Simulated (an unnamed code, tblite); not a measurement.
**Ladder of methods for the band gap of chalcopyrite AgAlS2**

Reference value: 3.6 eV (measured, temperature not stated, no zero-point or thermal correction, direct or pseudo-direct at Γ; as tabulated in Ghosh et al. (2024), arXiv:2401.16805). Other compilations list a markedly lower measured gap, by more than the margin used below, so the differences hold for this reference only.

```
level (code)                                 value (eV)  cell (Å³/atom)
-------------------------------------------  ----------  --------------
GFN1-xTB (tblite)                                  1.12           20.63
LDA (unnamed code)                                       1.82           20.06
PBEsol (unnamed code)                                    1.82           20.68
r²SCAN (unnamed code)                                    2.51           21.23
r²SCAN+rVV10 (unnamed code)                              2.50           20.96
dielectric-dependent PBEsol hybrid (unnamed code)           ?           20.68
HSE06 (unnamed code)                                        ?           20.68
PBE0 (unnamed code)                                      3.80           20.68
r²SCAN0 (unnamed code)                                      ?           20.68
```

Task: Fill in the missing entries.

Result: 
- dielectric-dependent PBEsol hybrid (unnamed code), value (eV): 3.01
- HSE06 (unnamed code), value (eV): 3.11
- r²SCAN0 (unnamed code), value (eV): 4.14

Differences against the reference: GFN1-xTB -2.48 eV, LDA -1.78 eV, PBEsol -1.78 eV, r²SCAN -1.09 eV, r²SCAN+rVV10 -1.10 eV, dielectric-dependent PBEsol hybrid -0.59 eV, HSE06 -0.49 eV, PBE0 +0.20 eV, r²SCAN0 +0.54 eV.

Leaving aside GFN1-xTB (doubt noted below): Once the reference is moved by up to 0.25 eV (a margin picked here for doubts on the reference and the settings, and for temperature and zero-point motion) and values within 0.03 eV count as equal, the nearest can be PBE0 (+0.20 eV) or HSE06 (-0.49 eV). Against the lower measured gap of other compilations, HSE06 would be nearer than PBE0. By the same margin the farthest can be PBEsol (-1.78 eV) or LDA (-1.78 eV).

Density-functional gaps are differences of (generalised) Kohn–Sham levels of a static lattice; semilocal ones lie below quasiparticle gaps as a rule. Measured gaps hold zero-point and thermal shifts unless a correction is named. Levels without +SOC have no spin–orbit coupling; where heavier elements are present it shifts gaps, mostly down, and can invert bands.  GFN1-xTB: the gap is read on the k mesh or supercell of the run alone and can be too large. GFN1-xTB: the method was fitted mainly to molecules. Values are at the level's own relaxed cell; dielectric-dependent PBEsol hybrid at the PBEsol cell; HSE06 at the PBEsol cell; PBE0 at the PBEsol cell; r²SCAN0 at the PBEsol cell. Cutoffs and k meshes differ between the levels. The unnamed code's density-functional and Hartree–Fock values are scalar-relativistic unless marked +SOC, with PAW data made under PBE.

Differences are worked out from the printed values.
